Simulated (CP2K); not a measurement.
**H2CO (formaldehyde) at PBE0/def2-TZVPP**

Aim: the vertical ionisation energy of H2CO (formaldehyde) at PBE0/def2-TZVPP, from 2 runs. 

Program for the calculation: CP2K 2026.2.

1 further run of the same task is left out (set aside as unsound or not needed).

**What was measured.**

From NIST CCCBDB, for the gas: vertical ionisation energy 10.88 eV; dipole moment 2.33 D.

How close the calculation comes is told below.

### 1 The structure to begin with

H2CO has 4 atoms, charge 0, and is taken as a singlet. SMILES: `C=O`. Geometry: relaxed at PBE0-D4/def2-TZVP.

Bond lengths: C1–O2 1.195 Å, C1–H3 1.109 Å, C1–H4 1.109 Å. Angles: O2–C1–H3 122.0°, O2–C1–H4 122.0°, H3–C1–H4 116.0°.

### 2 A single-point energy at PBE0/def2-TZVPP

run.inp reads:

```
&FORCE_EVAL
 METHOD QUICKSTEP
 &DFT
  BASIS_SET_FILE_NAME ./def2_tzvpp.basis
  POTENTIAL_FILE_NAME POTENTIAL
  &QS
   METHOD GAPW
   EPS_DEFAULT 1.0E-10
  &END QS
  &MGRID
   CUTOFF 280
   REL_CUTOFF 50
   NGRIDS 4
  &END MGRID
  &POISSON
   PERIODIC NONE
   POISSON_SOLVER MULTIPOLE
  &END POISSON
  &SCF
   SCF_GUESS ATOMIC
   EPS_SCF 1.0E-07
   MAX_SCF 100
   ADDED_MOS 5
   &DIAGONALIZATION
    ALGORITHM STANDARD
   &END DIAGONALIZATION
   &MIXING
    METHOD DIRECT_P_MIXING
    ALPHA 0.4
   &END MIXING
  &END SCF
  &XC
   &XC_FUNCTIONAL
    &HYB_GGA_XC_PBEH
    &END HYB_GGA_XC_PBEH
   &END XC_FUNCTIONAL
   &HF
    FRACTION 0.25
    &SCREENING
     EPS_SCHWARZ 1.0E-10
    &END SCREENING
    &MEMORY
     MAX_MEMORY 1050
    &END MEMORY
   &END HF
  &END XC
  &PRINT
   &MOMENTS
    PERIODIC F
    REFERENCE COM
    MAX_MOMENT 1
   &END MOMENTS
   &MO ON
    ENERGIES T
    OCCUPATION_NUMBERS T
    NDIGITS 6
    &EACH
     QS_SCF 0
    &END EACH
    ADD_LAST NUMERIC
   &END MO
   &LOWDIN ON
   &END LOWDIN
   &HIRSHFELD OFF
   &END HIRSHFELD
   &MO_MOLDEN ON
    NDIGITS 8
   &END MO_MOLDEN
  &END PRINT
 &END DFT
 &SUBSYS
  &CELL
   ABC 8.2 8.7 8.6
   PERIODIC NONE
  &END CELL
  &COORD
   C      4.023600     4.618900     4.291300
   O      4.718400     5.165500     5.095900
   H      3.481600     5.180800     3.504100
   H      3.882100     3.519200     4.287100
  &END COORD
  &KIND C
   BASIS_SET def2-TZVPP
   POTENTIAL ALL
   LEBEDEV_GRID 194
   RADIAL_GRID 100
  &END KIND
  &KIND O
   BASIS_SET def2-TZVPP
   POTENTIAL ALL
   LEBEDEV_GRID 194
   RADIAL_GRID 100
  &END KIND
  &KIND H
   BASIS_SET def2-TZVPP
   POTENTIAL ALL
   LEBEDEV_GRID 194
   RADIAL_GRID 100
  &END KIND
 &END SUBSYS
&END FORCE_EVAL

&GLOBAL
 PROJECT_NAME run
 RUN_TYPE ENERGY
 PRINT_LEVEL MEDIUM
&END GLOBAL
```

On the command line:

```console
OMP_NUM_THREADS=1 cp2k.psmp run.inp > run.out
```

What it wrote:

```text
CP2K| version string:                                       CP2K version 2026.2
[...]
 GLOBAL| Method name                                                        CP2K
[...]
 GLOBAL| Run type                                                         ENERGY
[...]
 DFT| Spin restricted Kohn-Sham (RKS) calculation                            RKS
 DFT| Multiplicity                                                             1
[...]
 DFT| Charge                                                                   0
[...]
 FUNCTIONAL| HYB_GGA_XC_PBEH:
[...]
 QS| Method:                                                                GAPW
[...]
 QS| Density cutoff [a.u.]:                                                140.0
[...]
 QS| Relative density cutoff [a.u.]:                                        25.0
[...]
                             - Atoms:                                          4
[...]
                             - Spherical basis functions:                     90
[...]
 Number of electrons:                                                         16
[...]
     1 P_Mix/Diag. 0.40E+00    4.8     0.32202961      -114.6358164820 -1.15E+02
[...]
    14 DIIS/Diag.  0.13E-06    1.0     0.00000004      -114.4191664530 -1.01E-12
  *** SCF run converged in    14 steps ***
[...]
  Overlap energy of the core charge distribution:               0.00000381519747
  Self energy of the core charge distribution:               -104.84381476465852
  Core Hamiltonian energy:                                    -12.79257432834028
  Hartree energy:                                              31.05761281390072
  Exchange-correlation energy:                                 -4.19298659608125
  Hartree-Fock Exchange energy:                                -3.51754337355525
[...]
                     Mulliken Population Analysis
 #  Atom  Element  Kind  Atomic population                           Net charge
       1     C        1          5.878694                              0.121306
       2     O        2          8.251924                             -0.251924
       3     H        3          0.934852                              0.065148
       4     H        3          0.934530                              0.065470
 # Total charge                             16.000000                  0.000000
[...]
  Dipole moment [Debye]
    X= -0.1345855E+01 Y= -0.1058773E+01 Z= -0.1555069E+01  Total=      2.3131288
 ENERGY| Total FORCE_EVAL ( QS ) energy [hartree]           -114.419166452961917
[...]
```

Run time: 20 s. Hardware: 1 thread of Arm Neoverse V1, shared host; peak memory 0.48 GiB.

### 3 The doublet cation at the same level

calc.inp reads:

```
&FORCE_EVAL
  METHOD Quickstep
  &DFT
    BASIS_SET_FILE_NAME ./def2_tzvpp.basis
    POTENTIAL_FILE_NAME POTENTIAL
    CHARGE 1
    MULTIPLICITY 2
    UNRESTRICTED_KOHN_SHAM T
    # Quickstep
    &QS
      METHOD GAPW
      EPS_DEFAULT 1.0E-10
    &END QS
    # plane-wave cutoff in Ry
    &MGRID
      CUTOFF 280
      REL_CUTOFF 50
      NGRIDS 4
    &END MGRID
    &POISSON
      PERIODIC NONE
      POISSON_SOLVER MULTIPOLE
    &END POISSON
    # self-consistent field
    &SCF
      SCF_GUESS ATOMIC
      EPS_SCF 1.0E-06
      MAX_SCF 40
      &OT
        MINIMIZER DIIS
        PRECONDITIONER FULL_SINGLE_INVERSE
      &END OT
      &OUTER_SCF
        EPS_SCF 1.0E-06
        MAX_SCF 8
      &END OUTER_SCF
    &END SCF
    &XC
      &XC_FUNCTIONAL
        &HYB_GGA_XC_PBEH
        &END HYB_GGA_XC_PBEH
      &END XC_FUNCTIONAL
      &HF
        FRACTION 0.25
        &SCREENING
          EPS_SCHWARZ 1.0E-10
        &END SCREENING
        &MEMORY
          MAX_MEMORY 1050
        &END MEMORY
      &END HF
    &END XC
    &PRINT
      &MOMENTS
        PERIODIC F
        REFERENCE COM
        MAX_MOMENT 1
      &END MOMENTS
      &MO_CUBES
        NLUMO 5
        NHOMO -1
        WRITE_CUBE F
      &END MO_CUBES
      &LOWDIN ON
      &END LOWDIN
      &HIRSHFELD OFF
      &END HIRSHFELD
    &END PRINT
  &END DFT
  # structure
  &SUBSYS
    # box in angstrom
    &CELL
      ABC 8.2 8.7 8.6
      PERIODIC NONE
    &END CELL
    &COORD
      C      4.023600     4.618900     4.291300
      O      4.718400     5.165500     5.095900
      H      3.481600     5.180800     3.504100
      H      3.882100     3.519200     4.287100
    &END COORD
    &KIND C
      BASIS_SET def2-TZVPP
      POTENTIAL ALL
      LEBEDEV_GRID 194
      RADIAL_GRID 100
    &END KIND
    &KIND O
      BASIS_SET def2-TZVPP
      POTENTIAL ALL
      LEBEDEV_GRID 194
      RADIAL_GRID 100
    &END KIND
    &KIND H
      BASIS_SET def2-TZVPP
      POTENTIAL ALL
      LEBEDEV_GRID 194
      RADIAL_GRID 100
    &END KIND
  &END SUBSYS
&END FORCE_EVAL

&GLOBAL
  PROJECT calc
  RUN_TYPE ENERGY
  PRINT_LEVEL MEDIUM
&END GLOBAL
```

On the command line:

```console
OMP_NUM_THREADS=1 cp2k.psmp -i calc.inp > calc.out 2>&1
```

What it wrote:

```text
CP2K| version string:                                       CP2K version 2026.2
[...]
 GLOBAL| Method name                                                        CP2K
[...]
 GLOBAL| Run type                                                         ENERGY
[...]
 DFT| Spin unrestricted (spin-polarized) Kohn-Sham calculation               UKS
 DFT| Multiplicity                                                             2
[...]
 DFT| Charge                                                                   1
[...]
 FUNCTIONAL| HYB_GGA_XC_PBEH:
[...]
 QS| Method:                                                                GAPW
[...]
 QS| Density cutoff [a.u.]:                                                140.0
[...]
 QS| Relative density cutoff [a.u.]:                                        25.0
[...]
                             - Atoms:                                          4
[...]
                             - Spherical basis functions:                     90
[...]
 Number of electrons:                                                          8
[...]
     1 OT DIIS     0.80E-01    5.6     0.35528553      -110.0170939142 -1.10E+02
[...]
    25 OT DIIS     0.80E-01    1.8     0.00000098      -114.0243328333 -2.45E-11
  *** SCF run converged in    25 steps ***
[...]
  Overlap energy of the core charge distribution:               0.00000381519747
  Self energy of the core charge distribution:               -104.84381476465852
  Core Hamiltonian energy:                                    -13.29218816684595
  Hartree energy:                                              31.71415611684298
  Exchange-correlation energy:                                 -3.93389441730298
  Hartree-Fock Exchange energy:                                -3.43608769390346
[...]
                     Mulliken Population Analysis
 #  Atom  Element  Kind  Atomic population (alpha,beta) Net charge  Spin moment
       1     C        1         2.790673     2.893959     0.315368    -0.103285
       2     O        2         4.312617     3.484791     0.202592     0.827826
       3     H        3         0.448459     0.310757     0.240783     0.137702
       4     H        3         0.448250     0.310493     0.241257     0.137757
 # Total charge and spin        8.000000     7.000000     1.000000     1.000000
[...]
  Dipole moment [Debye]
    X= -0.2024774E+01 Y= -0.1591545E+01 Z= -0.2343010E+01  Total=      3.4817270
[...]
 HOMO - LUMO gap [eV] :    7.763631
 ENERGY| Total FORCE_EVAL ( QS ) energy [hartree]           -114.024332833294650
[...]
```

It took 3.3 min on 1 thread of Arm Neoverse V1, shared host; peak memory 0.56 GiB.

### 4 Outcome

At PBE0/def2-TZVPP:

| quantity | value |
| --- | --- |
| singlet H2CO: total energy | -114.41917 Eh |
| singlet H2CO: dipole moment | 2.31 D |
| singlet H2CO: HOMO energy | -7.81 eV |
| singlet H2CO: LUMO energy | -1.24 eV |
| singlet H2CO: HOMO–LUMO gap | 6.57 eV |
| doublet cation: total energy | -114.02433 Eh |
| doublet cation: HOMO energy (highest over α and β) | -19.25 eV |
| doublet cation: LUMO energy (lowest over α and β) | -13.68 eV |
| doublet cation: ⟨S²⟩ | 0.760 |
| vertical ionisation energy (to the doublet cation) | 10.744 eV |

What this shows: The vertical ionisation energy comes to 10.74 eV (248 kcal/mol). −ε(HOMO) before ionisation, 7.81 eV, is 2.94 eV below this ionisation energy. The measured vertical value is 10.88 eV (NIST CCCBDB): this level is 0.14 eV (1.3 %) too low. At PBE0/def2-TZVPP: Experiment gives 2.33 D for the dipole moment (NIST CCCBDB), so the computed value is 0.02 D (0.7 %) too low.
